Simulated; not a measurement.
**SiHCl (singlet): wave-function methods side by side, cc-pVDZ**

Aim: climb from Hartree-Fock through coupled cluster and multireference methods for SiHCl (singlet) at one geometry and basis, and see what each rung misses.

Program: an electronic-structure code, Gaussian basis. Level of theory: cc-pVDZ, core rule «outside noble gas», up to 10 orbitals frozen. These are calculated values, not measurements.

To be run: UHF; CCSD(T) on RHF; CCSD(T) on UHF; BCCD(T) on RHF; CISD; CCSDT(Q) on RHF; CCSDT(Q) on UHF; CCSDTQ on RHF; CCSDTQ on UHF; CASSCF and MRCISD+Q, 12 electrons in 9 orbitals; CASSCF and NEVPT2, 12 electrons in 9 orbitals.

8 further runs of the same task are left out: 2 for a known fault of the program, 6 set aside as unsound or not needed.

## Step 1: The system

The geometry is a PBE0/def2-TZVP stationary point (not a proven minimum) of the parent state, kept for this charge and spin.

3 atoms, charge 0, spin multiplicity 1.

Atoms are counted from 1 here; the program's logs count them from 0.

Bond lengths: Si1–Cl2 2.048 Å, Si1–H3 1.491 Å. Angles: Cl2–Si1–H3 115.5°.

As a file:

```xyz
3
ClHSi
Si    0.0000   -0.0971    1.1106
Cl    0.0000    0.0428   -0.9322
H     0.0000    1.2019    1.8432
```

In the tables R marks a restricted determinant and U an unrestricted one; 'valence' is the active space of 12 electrons in 9 orbitals; energies count from the table's Hartree-Fock row.

## Step 2: UHF

Input file in.yaml:

```yaml
crystal:
  periodic: [false, false, false]
  atoms:
    - {symbol: Si, position_ang: [0.000000, -0.097122, 1.110575]}
    - {symbol: Cl, position_ang: [0.000000, 0.042769, -0.932187]}
    - {symbol: H, position_ang: [0.000000, 1.201899, 1.843159]}
basis:
  gaussian: {orbitals: cc-pVDZ}
magnetization: {spin_polarized: true, initial_magnetization: 0}
hamiltonian: {xc: hf}
output: {orbitals: {seedname: orbitals}}
```

The run is started by

```
dft run in.yaml --threads 1 --pin off --events-out ev --progress --plain --max-ram 4096MiB --backend cpu
```

The program printed:

```text
Functional definition: HF
  name "HF"
  cite "Fock, Z. Phys. 61, 126 (1930) doi:10.1007/BF01340294"
  parent pbe
  exchange = exact_x
  correlation = 0
422 factors; integrals over basis functions are off by at most 1.1e-3 eV
mean field evaluation 1: about -20380.7365 eV, gradient 7.8e0 eV
mean field evaluation 2: about -20380.7392 eV, gradient 7.8e0 eV
mean field evaluation 4: about -20381.2513 eV, gradient 7.9e-1 eV
mean field evaluation 8: about -20381.2618 eV, gradient 1.4e-4 eV
mean field evaluation 16: about -20381.4090 eV, gradient 1.1e-2 eV
mean field -20381.40914390 eV, -749.0029710230 hartree, gradient 5.2e-5 eV, S^2 0.468885; 2 other end points of the search recorded, 0 dependent functions left out
reference -20381.40914390 eV, -749.0029710230 hartree; 16, 16 occupied and 25, 25 virtual orbitals, 422 factors
Total energy: -20381.40914390 eV, -749.0029710230 hartree
```

It took 0.48 s on 1 thread of AMD EPYC 7R13, shared host.

From the report: ⟨S²⟩ of the determinant 0.469 (pure singlet: 0.00).

The unrestricted solution breaks the spin symmetry, so the restricted determinant is unstable here.

## Step 3: CCSD(T) on RHF

Edit in.yaml of step 2 so:

```diff
@@ -8,4 +8,3 @@
   gaussian: {orbitals: cc-pVDZ}
-magnetization: {spin_polarized: true, initial_magnetization: 0}
-hamiltonian: {xc: hf}
-output: {orbitals: {seedname: orbitals}}
+magnetization: {spin_polarized: false}
+correlation: {method: ccsd_t, electrons: outside_noble_gas}
```

Same command.

The program printed (excerpt; [...] marks lines left out):

```text
Functional definition: HF
  name "HF"
  cite "Fock, Z. Phys. 61, 126 (1930) doi:10.1007/BF01340294"
  parent pbe
[...]
422 factors; integrals over basis functions are off by at most 1.1e-3 eV
[...]
mean field -20381.26176046 eV, -748.9975547813 hartree, gradient 2.5e-6 eV, S^2 0.000000; 0 other end points of the search recorded, 0 dependent functions left out; unrestricted orbitals would lower it
10 core orbitals not correlated: weight in the atoms' cores, before any rotation towards them, 1.000 or more for the frozen orbitals, at most 0.000 for the correlated occupied ones
reference -20381.26176046 eV, -748.9975547813 hartree; 6, 6 occupied and 25, 25 virtual orbitals, 422 factors
second order -5.86107453 eV of doubles, -0.00000000 eV of singles
cycle   1  -6.44818889 eV  change   -5.9e-1 eV  update   7.3e-2
[...]
cycle  10  -6.72197570 eV  change    1.9e-6 eV  update   6.7e-6
perturbative correction -0.16729055 eV, -0.0061478142 hartree
Total energy: -20388.15102671 eV, -749.2507306464 hartree
```

It took 0.52 s on 1 thread of AMD EPYC 7R13, shared host.

From the report: correlation -6.8893 eV; T1 0.014; largest double amplitude 0.11.

## Step 4: CCSD(T) on UHF

Edit in.yaml of step 3 so:

```diff
@@ -8,3 +8,3 @@
   gaussian: {orbitals: cc-pVDZ}
-magnetization: {spin_polarized: false}
+magnetization: {spin_polarized: true, initial_magnetization: 0}
 correlation: {method: ccsd_t, electrons: outside_noble_gas}
```

Launched as before.

The program printed (excerpt; [...] marks lines left out):

```text
Functional definition: HF
  name "HF"
  cite "Fock, Z. Phys. 61, 126 (1930) doi:10.1007/BF01340294"
  parent pbe
[...]
422 factors; integrals over basis functions are off by at most 1.1e-3 eV
[...]
mean field -20381.40914390 eV, -749.0029710230 hartree, gradient 1.2e-6 eV, S^2 0.468873; 4 other end points of the search recorded, 0 dependent functions left out
determinant -20381.40914390 eV, -749.0029710230 hartree, with singles and doubles -20387.92599194 eV, -749.2424607712 hartree
determinant -20379.96982068 eV, -748.9500768704 hartree, with singles and doubles -20386.44700264 eV, -749.1881089171 hartree
determinant -20381.26176046 eV, -748.9975547813 hartree, with singles and doubles -20387.98363937 eV, -749.2445792751 hartree
10 core orbitals not correlated: weight in the atoms' cores, before any rotation towards them, 1.000 or more for the frozen orbitals, at most 0.000 for the correlated occupied ones
reference -20381.40914390 eV, -749.0029710230 hartree; 6, 6 occupied and 25, 25 virtual orbitals, 422 factors
second order -5.55351235 eV of doubles, -0.00000000 eV of singles
cycle   1  -6.52070890 eV  change   -3.9e-3 eV  update   9.4e-3
[...]
cycle  11  -6.55822680 eV  change   -1.1e-5 eV  update   5.1e-6
perturbative correction -0.17123136 eV, -0.0062926365 hartree
Total energy: -20388.13860206 eV, -749.2502740492 hartree
```

It took 1.7 s on 1 thread of AMD EPYC 7R13, shared host.

From the report: ⟨S²⟩ of the determinant 0.469 (pure singlet: 0.00); correlation -6.7295 eV; T1 0.082; largest double amplitude 0.12.

## Step 5: BCCD(T) on RHF

Edit in.yaml of step 4 so:

```diff
@@ -8,3 +8,3 @@
   gaussian: {orbitals: cc-pVDZ}
-magnetization: {spin_polarized: true, initial_magnetization: 0}
-correlation: {method: ccsd_t, electrons: outside_noble_gas}
+magnetization: {spin_polarized: false}
+correlation: {method: bccd_t, electrons: outside_noble_gas}
```

Launched as before.

The program printed (excerpt; [...] marks lines left out):

```text
Functional definition: HF
  name "HF"
  cite "Fock, Z. Phys. 61, 126 (1930) doi:10.1007/BF01340294"
  parent pbe
[...]
422 factors; integrals over basis functions are off by at most 1.1e-3 eV
[...]
mean field -20381.26176046 eV, -748.9975547813 hartree, gradient 2.5e-6 eV, S^2 0.000000; 0 other end points of the search recorded, 0 dependent functions left out; unrestricted orbitals would lower it
10 core orbitals not correlated: weight in the atoms' cores, before any rotation towards them, 1.000 or more for the frozen orbitals, at most 0.000 for the correlated occupied ones
reference -20381.26176046 eV, -748.9975547813 hartree; 6, 6 occupied and 25, 25 virtual orbitals, 422 factors
second order -5.86107453 eV of doubles, -0.00000000 eV of singles
cycle   1  -6.45753916 eV  change   -6.0e-1 eV  update   7.3e-2
[...]
cycle  10  -6.71321236 eV  change   -1.5e-7 eV  update   6.3e-6
perturbative correction -0.17716725 eV, -0.0065107763 hartree
Total energy: -20388.15214006 eV, -749.2507715614 hartree
```

It took 0.51 s on 1 thread of AMD EPYC 7R13, shared host.

From the report: correlation -6.8904 eV; largest double amplitude 0.11.

## Step 6: CISD

Edit in.yaml of step 5 so:

```diff
@@ -8,3 +8,2 @@
   gaussian: {orbitals: cc-pVDZ}
-magnetization: {spin_polarized: false}
-correlation: {method: bccd_t, electrons: outside_noble_gas}
+correlation: {active_space: {ras: {orbitals: [6, 0, 25], electrons: 12, max_holes: 2, max_particles: 2}, fixed_orbitals: true}}
```

Launched as before.

The program printed:

```text
Functional definition: HF
  name "HF"
  cite "Fock, Z. Phys. 61, 126 (1930) doi:10.1007/BF01340294"
  parent pbe
  exchange = exact_x
  correlation = 0
422 factors; integrals over basis functions are off by at most 1.1e-3 eV
mean field evaluation 1: about -20380.7365 eV, gradient 1.1e1 eV
mean field evaluation 2: about -20380.7392 eV, gradient 1.1e1 eV
mean field evaluation 4: about -20381.2513 eV, gradient 1.1e0 eV
mean field evaluation 8: about -20381.2618 eV, gradient 9.4e-4 eV
mean field -20381.26176046 eV, -748.9975547813 hartree, gradient 2.5e-6 eV, S^2 0.000000; 0 other end points of the search recorded, 0 dependent functions left out
reference -20381.26176046 eV, -748.9975547813 hartree; 16, 16 occupied and 25, 25 virtual orbitals, 422 factors
state -20387.41035773 eV, -749.2235115634 hartree
Total energy: -20387.41035773 eV, -749.2235115634 hartree
```

Wall time 0.6 s (1 thread of AMD EPYC 7R13, shared host).

From the report: 16,725 determinants.

## Step 7: CCSDT(Q) on RHF

Edit in.yaml of step 6 so:

```diff
@@ -8,2 +8,3 @@
   gaussian: {orbitals: cc-pVDZ}
-correlation: {active_space: {ras: {orbitals: [6, 0, 25], electrons: 12, max_holes: 2, max_particles: 2}, fixed_orbitals: true}}
+magnetization: {spin_polarized: false}
+correlation: {method: ccsdt_q, electrons: outside_noble_gas}
```

The command is unchanged.

The program printed (excerpt; [...] marks lines left out):

```text
Functional definition: HF
  name "HF"
  cite "Fock, Z. Phys. 61, 126 (1930) doi:10.1007/BF01340294"
  parent pbe
[...]
777 factors; integrals over basis functions are off by at most 1.6e-7 eV
[...]
mean field -20381.26183099 eV, -748.9975573735 hartree, gradient 2.5e-6 eV, S^2 0.000000; 0 other end points of the search recorded, 0 dependent functions left out; unrestricted orbitals would lower it
10 core orbitals not correlated: weight in the atoms' cores, before any rotation towards them, 1.000 or more for the frozen orbitals, at most 0.000 for the correlated occupied ones
reference -20381.26183099 eV, -748.9975573735 hartree; 6, 6 occupied and 25, 25 virtual orbitals, 777 factors
second order -5.86111493 eV of doubles, -0.00000000 eV of singles
cycle   1  -6.44821417 eV  change   -5.9e-1 eV  update   8.1e-2
[...]
cycle  16  -6.91125011 eV  change   -4.8e-7 eV  update   4.3e-7
perturbative correction -0.01445205 eV, -0.0005311031 hartree
Total energy: -20388.18753315 eV, -749.2520722336 hartree
```

It took 3.1 s on 1 thread of AMD EPYC 7R13, shared host.

From the report: correlation -6.9257 eV; T1 0.015; largest double amplitude 0.12.

## Step 8: CCSDT(Q) on UHF

Edit in.yaml of step 7 so:

```diff
@@ -8,3 +8,3 @@
   gaussian: {orbitals: cc-pVDZ}
-magnetization: {spin_polarized: false}
+magnetization: {spin_polarized: true, initial_magnetization: 0}
 correlation: {method: ccsdt_q, electrons: outside_noble_gas}
```

Launched as before.

The program printed (excerpt; [...] marks lines left out):

```text
Functional definition: HF
  name "HF"
  cite "Fock, Z. Phys. 61, 126 (1930) doi:10.1007/BF01340294"
  parent pbe
[...]
777 factors; integrals over basis functions are off by at most 1.6e-7 eV
[...]
mean field -20381.40922483 eV, -749.0029739970 hartree, gradient 1.2e-6 eV, S^2 0.468885; 4 other end points of the search recorded, 0 dependent functions left out
determinant -20381.40922483 eV, -749.0029739970 hartree, with singles and doubles -20387.92608278 eV, -749.2424641094 hartree
determinant -20379.96991169 eV, -748.9500802148 hartree, with singles and doubles -20386.44710361 eV, -749.1881126276 hartree
determinant -20381.26183099 eV, -748.9975573735 hartree, with singles and doubles -20387.98373346 eV, -749.2445827329 hartree
10 core orbitals not correlated: weight in the atoms' cores, before any rotation towards them, 1.000 or more for the frozen orbitals, at most 0.000 for the correlated occupied ones
reference -20381.40922483 eV, -749.0029739970 hartree; 6, 6 occupied and 25, 25 virtual orbitals, 777 factors
second order -5.55353360 eV of doubles, -0.00000000 eV of singles
cycle   1  -6.10257243 eV  change   -5.5e-1 eV  update   7.9e-2
[...]
cycle  20  -6.76222337 eV  change   -8.5e-7 eV  update   5.6e-7
perturbative correction -0.01632377 eV, -0.0005998874 hartree
Total energy: -20388.18777196 eV, -749.2520810096 hartree
```

Run time: 16 s. Hardware: 1 thread of AMD EPYC 7R13, shared host; peak memory 0.29 GiB.

From the report: ⟨S²⟩ of the determinant 0.469 (pure singlet: 0.00); correlation -6.7785 eV; T1 0.093; largest double amplitude 0.15.

(Part 1 of 2 ends here.)
